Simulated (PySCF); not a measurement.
**P2: basis, grid and Hamiltonian**

Which parts of the numerical set-up matter for P2? Each run edits the base script.

Program: PySCF 2.14.0. Level of theory: method and basis as typed in the scripts. These are calculated values, not measurements.

2 further runs of the same task are left out: 2 that didn't finish.

### 1 The starting structure

P2: 2 atoms, charge 0, spin multiplicity 1.

Bond lengths: P1–P2 1.917 Å.

### 2 The base run

input.py reads:

```python
from pyscf import gto, dft
from pyscf.geomopt.geometric_solver import optimize

mol = gto.M(
    atom='P 0 0 0; P 0 0 1.917',
    basis='pcseg-1',
    charge=0,
    spin=0,
    verbose=4,
)
mf = dft.RKS(mol, xc='mn15l')
mf.kernel()
g = mf.nuc_grad_method()
g.grid_response = True
mol_eq = optimize(g.as_scanner(), maxsteps=30)
print('optimised geometry (angstrom)')
print(mol_eq.tostring('raw'))
print('orbital energies (hartree):', mf.mo_energy[..., max(0, mol.nelec[1]-3):mol.nelec[0]+3].round(4))
```

On the command line:

```sh
> OMP_NUM_THREADS=1 python input.py
```

Its log is not repeated here.

In short: at the starting geometry E(SCF) = -682.551068 Eh, 7 cycles, optimised bond 1.893 Å in 4 steps; the optimisation lowers the energy by 0.011 eV.

### 3 Integration grid 1

Variant 1 changes integration grid: default → 1.

Changes to input.py since step 2:

```diff
@@ -11,2 +11,3 @@
 mf = dft.RKS(mol, xc='mn15l')
+mf.grids.level = 1
 mf.kernel()
```

On the command line:

```sh
> OMP_NUM_THREADS=1 python input.py
```

The program printed:

```text
PySCF version 2.14.0

[INPUT] verbose = 4
[INPUT] num. atoms = 2
[INPUT] num. electrons = 30
[INPUT] charge = 0
[INPUT] spin (= nelec alpha-beta = 2S) = 0
[INPUT] symmetry False subgroup None
[INPUT] Mole.unit = angstrom
[INPUT] Symbol           X                Y                Z      unit          X                Y                Z       unit  Magmom
[INPUT]  1 P      0.000000000000   0.000000000000   0.000000000000 AA    0.000000000000   0.000000000000   0.000000000000 Bohr   0.0
[INPUT]  2 P      0.000000000000   0.000000000000   1.917000000000 AA    0.000000000000   0.000000000000   3.622604980791 Bohr   0.0

nuclear repulsion = 62.1100012816901
number of shells = 6
number of NR pGTOs = 88
number of NR cGTOs = 36
basis = pcseg-1
ecp = {}

******** <class 'pyscf.dft.rks.RKS'> ********
method = RKS
initial guess = minao
damping factor = 0
level_shift factor = 0
DIIS = <class 'pyscf.scf.diis.CDIIS'>
diis_start_cycle = 1
diis_space = 8
diis_damp = 0
SCF conv_tol = 1e-09
SCF conv_tol_grad = None
SCF max_cycles = 50
direct_scf = True
direct_scf_tol = 1e-13
XC library pyscf.dft.libxc version 7.0.0
    S. Lehtola, C. Steigemann, M. J.T. Oliveira, and M. A.L. Marques.,  SoftwareX 7, 1–5 (2018)
XC functionals = mn15l
    H. S. Yu, X. He, and D. G. Truhlar.,  J. Chem. Theory Comput. 12, 1280-1293 (2016)
    H. S. Yu, X. He, and D. G. Truhlar.,  J. Chem. Theory Comput. 12, 1280-1293 (2016)
radial grids:
    Treutler-Ahlrichs [JCP 102, 346 (1995); DOI:10.1063/1.469408] (M4) radial grids

becke partition: Becke, JCP 88, 2547 (1988); DOI:10.1063/1.454033
pruning grids: <function nwchem_prune>
grids dens level: 1
symmetrized grids: False
atomic radii adjust function: <function treutler_atomic_radii_adjust>
small_rho_cutoff = 0
Set gradient conv threshold to 3.16228e-05
Initial guess from minao.
tot grids = 12824
init E= -682.617179420135
  HOMO = -0.28079055446622  LUMO = -0.122098497674166  gap/eV = 4.31823
cycle= 1 E= -682.546350331924  delta_E= 0.0708  |g|= 0.114  |ddm|= 2.22
  HOMO = -0.266536123297307  LUMO = -0.120478954367348  gap/eV = 3.97442
cycle= 2 E= -682.548538088254  delta_E= -0.00219  |g|= 0.0727  |ddm|= 0.31
  HOMO = -0.279298774271875  LUMO = -0.125795336042313  gap/eV = 4.17704
cycle= 3 E= -682.550573538713  delta_E= -0.00204  |g|= 0.0111  |ddm|= 0.12
  HOMO = -0.27595899211314  LUMO = -0.12301641954136  gap/eV = 4.16178
cycle= 4 E= -682.550622181661  delta_E= -4.86e-05  |g|= 0.000975  |ddm|= 0.0239
  HOMO = -0.276265728005238  LUMO = -0.123311944351838  gap/eV = 4.16208
cycle= 5 E= -682.550622578849  delta_E= -3.97e-07  |g|= 5.48e-05  |ddm|= 0.00307
  HOMO = -0.276246607689774  LUMO = -0.123288423176161  gap/eV = 4.16220
cycle= 6 E= -682.55062258042  delta_E= -1.57e-09  |g|= 1.78e-06  |ddm|= 0.000209
  HOMO = -0.276247233770299  LUMO = -0.123289011507285  gap/eV = 4.16221
cycle= 7 E= -682.550622580422  delta_E= -1.59e-12  |g|= 8.33e-08  |ddm|= 5.33e-06
  HOMO = -0.2762471879195  LUMO = -0.12328897315651  gap/eV = 4.16221
Extra cycle  E= -682.550622580422  delta_E= 2.27e-13  |g|= 6.75e-08  |ddm|= 2.69e-07
converged SCF energy = -682.550622580422
Create scanner for <class 'pyscf.grad.rks.Gradients'>
Create scanner for <class 'pyscf.dft.rks.RKS'>
input.py

Current date and time:

#|     Arguments passed to driver run_optimizer():      |#
logIni                    <dir>
maxiter                   30
----------------------------------------------------------
Custom engine selected.
Bonds will be generated from interatomic distances less than 1.20 times sum of covalent radii
6 internal coordinates being used (instead of 6 Cartesians)
Internal coordinate system (atoms numbered from 1):
Distance 1-2
Translation-X 1-2
Translation-Y 1-2
Translation-Z 1-2
Rotation-A 1-2
Rotation-B 1-2
Rotation-C 1-2
> ===== Optimization Info: ====
> Job type: Energy minimization
> Maximum number of optimization cycles: 30
> Initial / maximum trust radius (Angstrom): 0.100 / 0.300
> Convergence Criteria:
> Will converge when all 5 criteria are reached:
>  |Delta-E| < 1.00e-06
>  RMS-Grad  < 3.00e-04
>  Max-Grad  < 4.50e-04
>  RMS-Disp  < 1.20e-03
>  Max-Disp  < 1.80e-03
> === End Optimization Info ===

Geometry optimization cycle 1
Cartesian coordinates (Angstrom)
 Atom        New coordinates             dX        dY        dZ
   P   0.000000   0.000000   0.000000    0.000000  0.000000  0.000000
   P   0.000000   0.000000   1.917000    0.000000  0.000000  0.000000

WARN: Mole.unit (angstrom) is changed to Bohr

New geometry
   1 P      0.000000000000   0.000000000000   0.000000000000 AA    0.000000000000   0.000000000000   0.000000000000 Bohr
   2 P      0.000000000000   0.000000000000   1.917000000000 AA    0.000000000000   0.000000000000   3.622604980791 Bohr

******** <class 'pyscf.scf.hf.RKS_Scanner'> ********
method = RKS_Scanner
initial guess = minao
damping factor = 0
level_shift factor = 0
DIIS = <class 'pyscf.scf.diis.CDIIS'>
diis_start_cycle = 1
diis_space = 8
diis_damp = 0
SCF conv_tol = 1e-09
SCF conv_tol_grad = None
SCF max_cycles = 50
direct_scf = True
direct_scf_tol = 1e-13
XC library pyscf.dft.libxc version 7.0.0
    S. Lehtola, C. Steigemann, M. J.T. Oliveira, and M. A.L. Marques.,  SoftwareX 7, 1–5 (2018)
XC functionals = mn15l
    H. S. Yu, X. He, and D. G. Truhlar.,  J. Chem. Theory Comput. 12, 1280-1293 (2016)
    H. S. Yu, X. He, and D. G. Truhlar.,  J. Chem. Theory Comput. 12, 1280-1293 (2016)
radial grids:
    Treutler-Ahlrichs [JCP 102, 346 (1995); DOI:10.1063/1.469408] (M4) radial grids

becke partition: Becke, JCP 88, 2547 (1988); DOI:10.1063/1.454033
pruning grids: <function nwchem_prune>
grids dens level: 1
symmetrized grids: False
atomic radii adjust function: <function treutler_atomic_radii_adjust>
small_rho_cutoff = 0
Set gradient conv threshold to 3.16228e-05
tot grids = 12824
init E= -682.550622580422
  HOMO = -0.2762472163159  LUMO = -0.123288991346253  gap/eV = 4.16221
cycle= 1 E= -682.550622580423  delta_E= -1.14e-12  |g|= 5.82e-08  |ddm|= 1.99e-07
  HOMO = -0.276247192920713  LUMO = -0.123288976416427  gap/eV = 4.16221
Extra cycle  E= -682.550622580422  delta_E= 1.14e-12  |g|= 5.02e-08  |ddm|= 1.7e-07
converged SCF energy = -682.550622580422

******** <class 'pyscf.grad.rhf.Gradients_Scanner'> for <class 'pyscf.scf.hf.RKS_Scanner'> ********
unit = Eh/Bohr
grid_response = True
--------------- RKS_Scanner gradients ---------------
         x                y                z
0 P     0.0000000000     0.0000000000    -0.0177546816
1 P    -0.0000000000    -0.0000000000     0.0177546816
----------------------------------------------
cycle 1: E = -682.55062258  dE = -682.551  norm(grad) = 0.0251089
Step    0 : Gradient = 1.775e-02/1.775e-02 (rms/max) Energy = -682.5506225804
Hessian Eigenvalues: 5.00000e-02 5.00000e-02 5.00000e-02 ... 5.00000e-02 5.00000e-02 4.61518e-01

Geometry optimization cycle 2
Cartesian coordinates (Angstrom)
 Atom        New coordinates             dX        dY        dZ
   P  -0.000000  -0.000000   0.010179   -0.000000 -0.000000  0.010179
   P   0.000000   0.000000   1.906821    0.000000  0.000000 -0.010179
New geometry
   1 P     -0.000000000000  -0.000000000000   0.010178765208 AA   -0.000000000000  -0.000000000000   0.019235078530 Bohr
   2 P      0.000000000000   0.000000000000   1.906821234791 AA    0.000000000000   0.000000000000   3.603369902260 Bohr

******** <class 'pyscf.scf.hf.RKS_Scanner'> ********
method = RKS_Scanner
initial guess = minao
damping factor = 0
level_shift factor = 0
DIIS = <class 'pyscf.scf.diis.CDIIS'>
diis_start_cycle = 1
diis_space = 8
diis_damp = 0
SCF conv_tol = 1e-09
SCF conv_tol_grad = None
SCF max_cycles = 50
direct_scf = True
direct_scf_tol = 1e-13
XC library pyscf.dft.libxc version 7.0.0
    S. Lehtola, C. Steigemann, M. J.T. Oliveira, and M. A.L. Marques.,  SoftwareX 7, 1–5 (2018)
XC functionals = mn15l
    H. S. Yu, X. He, and D. G. Truhlar.,  J. Chem. Theory Comput. 12, 1280-1293 (2016)
    H. S. Yu, X. He, and D. G. Truhlar.,  J. Chem. Theory Comput. 12, 1280-1293 (2016)
radial grids:
    Treutler-Ahlrichs [JCP 102, 346 (1995); DOI:10.1063/1.469408] (M4) radial grids

becke partition: Becke, JCP 88, 2547 (1988); DOI:10.1063/1.454033
pruning grids: <function nwchem_prune>
grids dens level: 1
symmetrized grids: False
atomic radii adjust function: <function treutler_atomic_radii_adjust>
small_rho_cutoff = 0
Set gradient conv threshold to 3.16228e-05
tot grids = 12824
init E= -682.559382187048
  HOMO = -0.27292739849476  LUMO = -0.116416624013519  gap/eV = 4.25888
cycle= 1 E= -682.550999768175  delta_E= 0.00838  |g|= 0.00766  |ddm|= 0.0349
  HOMO = -0.279553057220415  LUMO = -0.121747352716191  gap/eV = 4.29411
cycle= 2 E= -682.551006842384  delta_E= -7.07e-06  |g|= 0.00682  |ddm|= 0.025
  HOMO = -0.278084237089229  LUMO = -0.120832793306415  gap/eV = 4.27903
cycle= 3 E= -682.551025714333  delta_E= -1.89e-05  |g|= 9.74e-05  |ddm|= 0.0104
  HOMO = -0.278045233323074  LUMO = -0.120801867411132  gap/eV = 4.27881
cycle= 4 E= -682.551025717485  delta_E= -3.15e-09  |g|= 8.4e-06  |ddm|= 0.000132
  HOMO = -0.278041086179868  LUMO = -0.120797558723842  gap/eV = 4.27881
cycle= 5 E= -682.551025717512  delta_E= -2.66e-11  |g|= 1.47e-06  |ddm|= 3.43e-05
  HOMO = -0.278041673674914  LUMO = -0.120798212882193  gap/eV = 4.27881
Extra cycle  E= -682.551025717512  delta_E=    0  |g|= 1.02e-06  |ddm|= 6.16e-06
converged SCF energy = -682.551025717512

******** <class 'pyscf.grad.rhf.Gradients_Scanner'> for <class 'pyscf.scf.hf.RKS_Scanner'> ********
unit = Eh/Bohr
grid_response = True
--------------- RKS_Scanner gradients ---------------
         x                y                z
0 P    -0.0000000000    -0.0000000000    -0.0029431338
1 P     0.0000000000     0.0000000000     0.0029431338
----------------------------------------------
cycle 2: E = -682.551025718  dE = -0.000403137  norm(grad) = 0.00416222
Step    1 : Displace = 1.018e-02/1.018e-02 (rms/max) Trust = 1.000e-01 (=) Grad = 2.943e-03/2.943e-03 (rms/max) E (change) = -682.5510257175 (-4.031e-04) Quality = 1.180
Hessian Eigenvalues: 5.00000e-02 5.00000e-02 5.00000e-02 ... 5.00000e-02 5.00000e-02 3.85014e-01

Geometry optimization cycle 3
Cartesian coordinates (Angstrom)
 Atom        New coordinates             dX        dY        dZ
   P   0.000000   0.000000   0.012201    0.000000  0.000000  0.002023
   P  -0.000000  -0.000000   1.904799   -0.000000 -0.000000 -0.002023
New geometry
   1 P      0.000000000000   0.000000000000   0.012201340299 AA    0.000000000000   0.000000000000   0.023057191519 Bohr
   2 P     -0.000000000000  -0.000000000000   1.904798659700 AA   -0.000000000000  -0.000000000000   3.599547789272 Bohr

******** <class 'pyscf.scf.hf.RKS_Scanner'> ********
method = RKS_Scanner
initial guess = minao
damping factor = 0
level_shift factor = 0
DIIS = <class 'pyscf.scf.diis.CDIIS'>
diis_start_cycle = 1
diis_space = 8
diis_damp = 0
SCF conv_tol = 1e-09
SCF conv_tol_grad = None
SCF max_cycles = 50
direct_scf = True
direct_scf_tol = 1e-13
XC library pyscf.dft.libxc version 7.0.0
    S. Lehtola, C. Steigemann, M. J.T. Oliveira, and M. A.L. Marques.,  SoftwareX 7, 1–5 (2018)
XC functionals = mn15l
    H. S. Yu, X. He, and D. G. Truhlar.,  J. Chem. Theory Comput. 12, 1280-1293 (2016)
    H. S. Yu, X. He, and D. G. Truhlar.,  J. Chem. Theory Comput. 12, 1280-1293 (2016)
radial grids:
    Treutler-Ahlrichs [JCP 102, 346 (1995); DOI:10.1063/1.469408] (M4) radial grids

becke partition: Becke, JCP 88, 2547 (1988); DOI:10.1063/1.454033
pruning grids: <function nwchem_prune>
grids dens level: 1
symmetrized grids: False
atomic radii adjust function: <function treutler_atomic_radii_adjust>
small_rho_cutoff = 0
Set gradient conv threshold to 3.16228e-05
tot grids = 12824
init E= -682.552690795635
  HOMO = -0.277392478614401  LUMO = -0.119432145919689  gap/eV = 4.29832
cycle= 1 E= -682.551035278386  delta_E= 0.00166  |g|= 0.00151  |ddm|= 0.00699
  HOMO = -0.278701394704209  LUMO = -0.120483967716881  gap/eV = 4.30532
cycle= 2 E= -682.551035552881  delta_E= -2.74e-07  |g|= 0.00134  |ddm|= 0.00493
  HOMO = -0.278411985565135  LUMO = -0.120304519268136  gap/eV = 4.30232
cycle= 3 E= -682.551036285998  delta_E= -7.33e-07  |g|= 2.57e-05  |ddm|= 0.00205
  HOMO = -0.278404739515106  LUMO = -0.120298907769224  gap/eV = 4.30228
cycle= 4 E= -682.551036284817  delta_E= 1.18e-09  |g|= 5.75e-05  |ddm|= 0.000104
  HOMO = -0.27840442634044  LUMO = -0.120298598707721  gap/eV = 4.30228
cycle= 5 E= -682.551036286238  delta_E= -1.42e-09  |g|= 2.77e-06  |ddm|= 8.12e-05
  HOMO = -0.278403732102547  LUMO = -0.120297877807584  gap/eV = 4.30228
cycle= 6 E= -682.551036286242  delta_E= -4.09e-12  |g|= 2.31e-07  |ddm|= 6.57e-06
  HOMO = -0.278403824103993  LUMO = -0.120297980357812  gap/eV = 4.30228
Extra cycle  E= -682.551036286241  delta_E= 1.02e-12  |g|= 1.11e-07  |ddm|= 9.52e-07
converged SCF energy = -682.551036286241

******** <class 'pyscf.grad.rhf.Gradients_Scanner'> for <class 'pyscf.scf.hf.RKS_Scanner'> ********
unit = Eh/Bohr
grid_response = True
--------------- RKS_Scanner gradients ---------------
         x                y                z
0 P    -0.0000000000     0.0000000000     0.0001886375
1 P     0.0000000000    -0.0000000000    -0.0001886375
----------------------------------------------
cycle 3: E = -682.551036286  dE = -1.05687e-05  norm(grad) = 0.000266774
Step    2 : Displace = 2.023e-03/2.023e-03 (rms/max) Trust = 1.414e-01 (+) Grad = 1.886e-04/1.886e-04 (rms/max) E (change) = -682.5510362862 (-1.057e-05) Quality = 0.940
Hessian Eigenvalues: 5.00000e-02 5.00000e-02 5.00000e-02 ... 5.00000e-02 5.00000e-02 4.09691e-01

Geometry optimization cycle 4
Cartesian coordinates (Angstrom)
 Atom        New coordinates             dX        dY        dZ
   P   0.000000   0.000000   0.012080    0.000000 -0.000000 -0.000122
   P  -0.000000  -0.000000   1.904920   -0.000000  0.000000  0.000122
New geometry
   1 P      0.000000000000   0.000000000000   0.012079513568 AA    0.000000000000   0.000000000000   0.022826972362 Bohr
   2 P     -0.000000000000  -0.000000000000   1.904920486431 AA   -0.000000000000  -0.000000000000   3.599778008429 Bohr

******** <class 'pyscf.scf.hf.RKS_Scanner'> ********
method = RKS_Scanner
initial guess = minao
damping factor = 0
level_shift factor = 0
DIIS = <class 'pyscf.scf.diis.CDIIS'>
diis_start_cycle = 1
diis_space = 8
diis_damp = 0
SCF conv_tol = 1e-09
SCF conv_tol_grad = None
SCF max_cycles = 50
direct_scf = True
direct_scf_tol = 1e-13
XC library pyscf.dft.libxc version 7.0.0
    S. Lehtola, C. Steigemann, M. J.T. Oliveira, and M. A.L. Marques.,  SoftwareX 7, 1–5 (2018)
XC functionals = mn15l
    H. S. Yu, X. He, and D. G. Truhlar.,  J. Chem. Theory Comput. 12, 1280-1293 (2016)
    H. S. Yu, X. He, and D. G. Truhlar.,  J. Chem. Theory Comput. 12, 1280-1293 (2016)
radial grids:
    Treutler-Ahlrichs [JCP 102, 346 (1995); DOI:10.1063/1.469408] (M4) radial grids

becke partition: Becke, JCP 88, 2547 (1988); DOI:10.1063/1.454033
pruning grids: <function nwchem_prune>
grids dens level: 1
symmetrized grids: False
atomic radii adjust function: <function treutler_atomic_radii_adjust>
small_rho_cutoff = 0
Set gradient conv threshold to 3.16228e-05
tot grids = 12824
init E= -682.550936890747
  HOMO = -0.278442759841032  LUMO = -0.120380204053651  gap/eV = 4.30110
cycle= 1 E= -682.551036325596  delta_E= -9.94e-05  |g|= 9.08e-05  |ddm|= 0.000421
  HOMO = -0.278364038119988  LUMO = -0.120316947794555  gap/eV = 4.30068
cycle= 2 E= -682.55103632659  delta_E= -9.94e-10  |g|= 8.08e-05  |ddm|= 0.000297
  HOMO = -0.278381429240427  LUMO = -0.120327727018982  gap/eV = 4.30086
cycle= 3 E= -682.551036329241  delta_E= -2.65e-09  |g|= 1.69e-06  |ddm|= 0.000124
  HOMO = -0.278381856232479  LUMO = -0.120328055449578  gap/eV = 4.30086
cycle= 4 E= -682.551036329233  delta_E= 7.16e-12  |g|= 4.12e-06  |ddm|= 7.42e-06
  HOMO = -0.278381939901731  LUMO = -0.120328136302531  gap/eV = 4.30086
Extra cycle  E= -682.551036329141  delta_E= 9.25e-11  |g|= 1.53e-05  |ddm|= 2.63e-05
converged SCF energy = -682.551036329141

******** <class 'pyscf.grad.rhf.Gradients_Scanner'> for <class 'pyscf.scf.hf.RKS_Scanner'> ********
unit = Eh/Bohr
grid_response = True
--------------- RKS_Scanner gradients ---------------
         x                y                z
0 P    -0.0000000000    -0.0000000000    -0.0000017991
1 P     0.0000000000     0.0000000000     0.0000017991
----------------------------------------------
cycle 4: E = -682.551036329  dE = -4.29e-08  norm(grad) = 2.54432e-06
Step    3 : Displace = 1.218e-04/1.218e-04 (rms/max) Trust = 2.000e-01 (+) Grad = 1.799e-06/1.799e-06 (rms/max) E (change) = -682.5510363291 (-4.290e-08) Quality = 0.988
Hessian Eigenvalues: 5.00000e-02 5.00000e-02 5.00000e-02 ... 5.00000e-02 5.00000e-02 4.09691e-01
Converged! =D

    #| If this code has benefited your research, please support us by citing: |#
    #| Wang, L.-P.; Song, C.C. (2016) "Geometry optimization made simple with |#
    #| translation and rotation coordinates", J. Chem, Phys. 144, 214108.     |#
    #|                                     |#
optimised geometry (angstrom)
P           0.00000000        0.00000000        0.01207951
P          -0.00000000       -0.00000000        1.90492049
orbital energies (hartree): [-0.2881 -0.2762 -0.2762 -0.1233 -0.1233  0.0448]
```

It took 5.3 s on 1 thread of Intel Xeon Platinum 8375C at 2.90GHz, shared host.

Outcome: at the starting geometry E(SCF) = -682.550623 Eh (+0.0121 eV from the base), 7 cycles, optimised bond 1.893 Å in 4 steps; the optimisation lowers the energy by 0.011 eV.

Step by step:

| step | energy from step 1 (hartree) |
| --- | --- |
| 1 | 0.000000 |
| 2 | -0.000403 |
| 3 | -0.000414 |
| 4 | -0.000414 |

The bond:

| bond | before (Å) | after (Å) | change (Å) |
| --- | --- | --- | --- |
| P1–P2 | 1.917 | 1.893 | -0.024 |

(Continued in part 2 of 3.)
